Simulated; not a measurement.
# MgNH (triplet): one geometry, many settings at distance N1–Mg2 = 4.145 Å

Aim: run MgNH (triplet) at one geometry under a spread of methods and options, and see what each costs and gives.

Computed with an electronic-structure code, Gaussian basis. Level: the settings change from run to run.

29 further runs of the same task are left out: 14 for a known fault of the program, 12 that didn't finish, 3 set aside as unsound or not needed. Runs told in other sessions of the task aren't counted.

## Step 1: The geometry

The geometry derives from a PBE0/def2-TZVP stationary point (not a proven minimum). One bond is set to the value named and the two fragments are kept rigid.

3 atoms, charge 0, spin multiplicity 3.

Atoms are counted from 1 here; the program's logs count them from 0.

Bond lengths: N1–H3 1.011 Å.

## Step 2: CCSD on ROHF/6-31G

in.yaml reads:

```yaml
crystal:
  periodic: [false, false, false]
  atoms:
    - {symbol: N, position_ang: [0.000000, 0.000000, 1.044667]}
    - {symbol: Mg, position_ang: [0.000000, 0.000000, -3.100333]}
    - {symbol: H, position_ang: [0.000000, 0.000000, 2.055667]}
basis:
  gaussian: {orbitals: 6-31G}
magnetization: {spin_polarized: false, initial_magnetization: 2}
correlation: {method: ccsd, electrons: all}
scf: {omitted_lower_state_checks: [cluster_reference]}
```

Run with:

```console
> dft run in.yaml --threads 1 --pin off --events-out ev --progress --plain --max-ram 2393MiB
```

Log (excerpt; [...] marks lines left out):

```text
Functional definition: HF
  name "HF"
  cite "Fock, Z. Phys. 61, 126 (1930) doi:10.1007/BF01340294"
  parent pbe
[...]
296 factors; integrals over basis functions are off by at most 3.9e-4 eV
[...]
mean field -6926.21432124 eV, -254.5336815488 hartree, gradient 4.2e-6 eV, S^2 2.000000; 5 other end points of the search recorded, 0 dependent functions left out
reference -6926.21432124 eV, -254.5336815488 hartree; 11, 9 occupied and 13, 15 virtual orbitals, 296 factors
second order -2.14219967 eV of doubles, -0.06905576 eV of singles
cycle   1  -2.68364945 eV  change   -4.7e-1 eV  update   7.9e-2
[...]
cycle  13  -2.95917677 eV  change   -2.4e-6 eV  update   5.5e-6
Total energy: -6929.17349800 eV, -254.6424292892 hartree
Checks for a lower state left out: cluster_reference
```

Wall time 0.51 s (1 thread of Arm Neoverse V2, shared host).

From the report: correlation -2.9592 eV; T1 0.011; largest double amplitude 0.12.

## Step 3: BCCD(T)/6-31G

Changes to in.yaml since step 2:

```diff
@@ -9,3 +9,4 @@
 magnetization: {spin_polarized: false, initial_magnetization: 2}
-correlation: {method: ccsd, electrons: all}
+hamiltonian: {xc: {name: PBE0}}
+correlation: {method: bccd_t, electrons: valence}
 scf: {omitted_lower_state_checks: [cluster_reference]}
```

Same command.

Log (excerpt; [...] marks lines left out):

```text
Functional definition: PBE0
  name "PBE0"
  cite "Adamo & Barone, J. Chem. Phys. 110, 6158 (1999) doi:10.1063/1.478522"
  cite "Perdew, Burke & Ernzerhof, Phys. Rev. Lett. 77, 3865 (1996) doi:10.1103/PhysRevLett.77.3865"
  parent pbe
[...]
296 factors; integrals over basis functions are off by at most 3.9e-4 eV
[...]
mean field -6941.30465643 eV, -255.0882411384 hartree, gradient 1.0e-6 eV, S^2 2.000000; 2 other end points of the search recorded, 0 dependent functions left out
2 core orbitals not correlated: weight in the atoms' cores, before any rotation towards them, 1.000 or more for the frozen orbitals, at most 0.000 for the correlated occupied ones
reference -6926.14278899 eV, -254.5310527874 hartree; 9, 7 occupied and 13, 15 virtual orbitals, 296 factors
second order -2.15006736 eV of doubles, -0.11991974 eV of singles
cycle   1  -2.73668946 eV  change   -4.7e-1 eV  update   7.8e-2
[...]
cycle  13  -2.99450068 eV  change   -7.5e-6 eV  update   5.1e-6
perturbative correction -0.01785840 eV, -0.0006562842 hartree
Total energy: -6929.15514807 eV, -254.6417549416 hartree
Checks for a lower state left out: cluster_reference
```

Wall time 2 s (1 thread of Arm Neoverse V2, shared host).

From the report: correlation -3.0124 eV; largest double amplitude 0.12.

## Step 4: CISDT/6-31G

in.yaml reads:

```yaml
crystal:
  periodic: [false, false, false]
  atoms:
    - {symbol: N, position_ang: [0.000000, 0.000000, 1.044667]}
    - {symbol: Mg, position_ang: [0.000000, 0.000000, -3.100333]}
    - {symbol: H, position_ang: [0.000000, 0.000000, 2.055667]}
basis:
  gaussian: {orbitals: 6-31G, point_charges: [{charge: 0.50, position_ang: [4.334, -0.290, -0.577]}]}
magnetization: {spin_polarized: false, initial_magnetization: 2}
correlation: {active_space: {ras: {orbitals: [3, 2, 13], electrons: 8, max_holes: 3, max_particles: 3}, fixed_orbitals: true}}
output: {forces: true}
```

The command is unchanged.

Log (excerpt; [...] marks lines left out):

```text
Functional definition: HF
  name "HF"
  cite "Fock, Z. Phys. 61, 126 (1930) doi:10.1007/BF01340294"
  parent pbe
[...]
296 factors; integrals over basis functions are off by at most 3.9e-4 eV
[...]
mean field -6926.28106956 eV, -254.5361345046 hartree, gradient 1.9e-6 eV, S^2 2.000000; 11 other end points of the search recorded, 0 dependent functions left out
reference -6926.28106956 eV, -254.5361345046 hartree; 11, 9 occupied and 13, 15 virtual orbitals, 296 factors
state -6928.99080493 eV, -254.6357154425 hartree
[...]
Total energy: -6928.99080493 eV, -254.6357154425 hartree
Atom 0 at     0.000000     0.000000     1.044667 Å, force     0.123009    -0.008231    -1.794967 eV/Å
Atom 1 at     0.000000     0.000000    -3.100333 Å, force     0.021758    -0.001456     0.006278 eV/Å
Atom 2 at     0.000000     0.000000     2.055667 Å, force    -0.103581     0.006931     1.818251 eV/Å
Dipole moment:    -0.173970     0.011641     0.444490 e Å
```

It took 1.5 s on 1 thread of Arm Neoverse V2, shared host.

From the report: 182,948 determinants.

## Step 5: CASSCF(4,6)/STO-3G

in.yaml reads:

```yaml
crystal:
  periodic: [false, false, false]
  atoms:
    - {symbol: N, position_ang: [0.000000, 0.000000, 1.044667]}
    - {symbol: Mg, position_ang: [0.000000, 0.000000, -3.100333]}
    - {symbol: H, position_ang: [0.000000, 0.000000, 2.055667]}
basis:
  gaussian: {orbitals: STO-3G}
magnetization: {spin_polarized: false, initial_magnetization: 2}
correlation: {active_space: {window: {electrons: 4, orbitals: 6}}}
```

The command is unchanged.

Log:

```text
Functional definition: HF
  name "HF"
  cite "Fock, Z. Phys. 61, 126 (1930) doi:10.1007/BF01340294"
  parent pbe
  exchange = exact_x
  correlation = 0
154 factors; integrals over basis functions are off by at most 5.8e-5 eV
mean field evaluation 1: about -6830.0232 eV, gradient 1.9e1 eV
mean field evaluation 2: about -6830.0350 eV, gradient 1.9e1 eV
mean field evaluation 4: about -6830.8257 eV, gradient 1.3e1 eV
mean field evaluation 8: about -6836.5923 eV, gradient 1.3e1 eV
mean field evaluation 16: about -6837.1909 eV, gradient 6.9e-7 eV
mean field evaluation 32: about -6832.4149 eV, gradient 2.5e-6 eV
mean field -6837.19094521 eV, -251.2621328220 hartree, gradient 2.1e-6 eV, S^2 2.000000; 2 other end points of the search recorded, 0 dependent functions left out
reference -6837.19094521 eV, -251.2621328220 hartree; 11, 9 occupied and 4, 6 virtual orbitals, 154 factors
state -6838.17732410 eV, -251.2983815777 hartree
Total energy: -6838.17732410 eV, -251.2983815777 hartree
```

It took 0.18 s on 1 thread of Arm Neoverse V2, shared host.

From the report: 225 determinants; active occupations 1.90, 1.00, 1.00, 0.03, 0.03, 0.03.

## Step 6: CCSD on UHF/aug-cc-pVDZ

in.yaml reads:

```yaml
crystal:
  periodic: [false, false, false]
  atoms:
    - {symbol: N, position_ang: [0.000000, 0.000000, 1.044667]}
    - {symbol: Mg, position_ang: [0.000000, 0.000000, -3.100333]}
    - {symbol: H, position_ang: [0.000000, 0.000000, 2.055667]}
basis:
  gaussian: {orbitals: aug-cc-pVDZ}
magnetization: {spin_polarized: true, initial_magnetization: 2}
correlation: {method: ccsd, electrons: outside_noble_gas}
```

The command is unchanged.

Log (excerpt; [...] marks lines left out):

```text
Functional definition: HF
  name "HF"
  cite "Fock, Z. Phys. 61, 126 (1930) doi:10.1007/BF01340294"
  parent pbe
[...]
578 factors; integrals over basis functions are off by at most 7.7e-4 eV
[...]
mean field -6927.47382903 eV, -254.5799676063 hartree, gradient 2.0e-6 eV, S^2 2.015572; 12 other end points of the search recorded, 0 dependent functions left out
determinant -6927.47382903 eV, -254.5799676063 hartree, with singles and doubles -6931.92248303 eV, -254.7434526257 hartree
determinant -6924.87159659 eV, -254.4843373281 hartree, with singles and doubles -6928.77821934 eV, -254.6279030662 hartree
determinant -6924.86430941 eV, -254.4840695291 hartree, with singles and doubles -6928.78632296 eV, -254.6282008688 hartree
determinant -6924.45536316 eV, -254.4690410319 hartree, with singles and doubles -6929.38583853 eV, -254.6502326596 hartree
determinant -6924.43208305 eV, -254.4681855034 hartree, with singles and doubles -6929.32372100 eV, -254.6479498825 hartree
determinant -6924.25289777 eV, -254.4616005658 hartree, with singles and doubles -6929.01057060 eV, -254.6364418174 hartree
determinant -6924.22863138 eV, -254.4607087926 hartree, with singles and doubles -6929.00548593 eV, -254.6362549593 hartree
6 core orbitals not correlated: weight in the atoms' cores, before any rotation towards them, 1.000 or more for the frozen orbitals, at most 0.000 for the correlated occupied ones
reference -6927.47382903 eV, -254.5799676063 hartree; 5, 3 occupied and 48, 50 virtual orbitals, 578 factors
second order -3.60205901 eV of doubles, -0.00000000 eV of singles
cycle   1  -4.43857491 eV  change   -1.8e-1 eV  update   2.3e-2
[...]
cycle  10  -4.45861824 eV  change   -8.0e-7 eV  update   7.3e-6
Total energy: -6931.93244726 eV, -254.7438188043 hartree
```

Run time: 6 s. Hardware: 1 thread of Arm Neoverse V2, shared host.

From the report: ⟨S²⟩ of the determinant 2.016 (pure triplet: 2.00); correlation -4.4586 eV; T1 0.013; largest double amplitude 0.10.

## Step 7: NEVPT4(SD)(10,7)/6-31G

in.yaml reads:

```yaml
crystal:
  periodic: [false, false, false]
  atoms:
    - {symbol: N, position_ang: [0.000000, 0.000000, 1.044667]}
    - {symbol: Mg, position_ang: [0.000000, 0.000000, -3.100333]}
    - {symbol: H, position_ang: [0.000000, 0.000000, 2.055667]}
basis:
  gaussian: {orbitals: 6-31G}
magnetization: {spin_polarized: false, initial_magnetization: 2}
correlation: {method: fic_nevpt4_sd, electrons: all, active_space: {window: {electrons: 10, orbitals: 7}, states: [{multiplicity: 3, weights: [1, 0.5, 1, 1]}, {multiplicity: 5, weights: [1]}], root: 3}}
```

Launched as before.

Log (excerpt; [...] marks lines left out):

```text
Functional definition: HF
  name "HF"
  cite "Fock, Z. Phys. 61, 126 (1930) doi:10.1007/BF01340294"
  parent pbe
[...]
483 factors; integrals over basis functions are off by at most 1.3e-7 eV
[...]
mean field -6926.21431452 eV, -254.5336813021 hartree, gradient 4.2e-6 eV, S^2 2.000000; 5 other end points of the search recorded, 0 dependent functions left out
reference -6926.21431452 eV, -254.5336813021 hartree; 11, 9 occupied and 13, 15 virtual orbitals, 483 factors
state -6926.47840643 eV, -254.5433865007 hartree
state -6924.36506362 eV, -254.4657225847 hartree
state -6922.71214948 eV, -254.4049791105 hartree
state -6922.70964047 eV, -254.4048869061 hartree
state -6926.47840643 eV, -254.5433865007 hartree; corrected -6928.97889506 eV, -254.6352777630 hartree
state -6924.36506362 eV, -254.4657225847 hartree; corrected -6926.45849483 eV, -254.5426547627 hartree
state -6922.71214948 eV, -254.4049791105 hartree; corrected -6925.21134450 eV, -254.4968228337 hartree
state -6922.70964047 eV, -254.4048869061 hartree; corrected -6925.21014820 eV, -254.4967788702 hartree
state -6924.36412983 eV, -254.4656882685 hartree
state -6924.36412983 eV, -254.4656882685 hartree; corrected -6926.45374609 eV, -254.5424802500 hartree
WARN: 2 active orbitals are nearly empty or full. The corrections depend on them more than the energy does, and are more stable in an active space without them
Total energy: -6925.21014820 eV, -254.4967788702 hartree
```

Wall time 6.5 s (1 thread of Arm Neoverse V2, shared host).

The report marks this result as in doubt.

## Step 8: The runs in one table

 † marks a result that the program doubts.

```
                                                  level         correlated  functions  energy (eV)    time
                                     CCSD on ROHF/6-31G                all         24   -6929.1735  0.51 s
                       BCCD(T)/6-31G (on PBE0 orbitals)            valence         24   -6929.1551     2 s
                    CISDT/6-31G (beside a point charge)  outside noble gas         24   -6928.9908   1.5 s
                                     CASSCF(4,6)/STO-3G                            15   -6838.1773  0.18 s
                                CCSD on UHF/aug-cc-pVDZ  outside noble gas         59   -6931.9324     6 s
NEVPT4(SD)(10,7)/6-31G (excited root 3 of an average) †                all         24   -6925.2101   6.5 s
```

## Step 9: Outcome

| quantity | value |
| --- | --- |
| runs | 6 |
| quickest | CASSCF(4,6)/STO-3G, 0.18 s |
| slowest | NEVPT4(SD)(10,7)/6-31G (excited root 3 of an average) †, 6.5 s |

What this shows: Total energies in different bases, with other cores or another treatment of relativity can't be set against each other. NEVPT4(SD)(10,7)/6-31G (excited root 3 of an average) † took 36 times as long as CASSCF(4,6)/STO-3G; the jobs differ in more than the method.
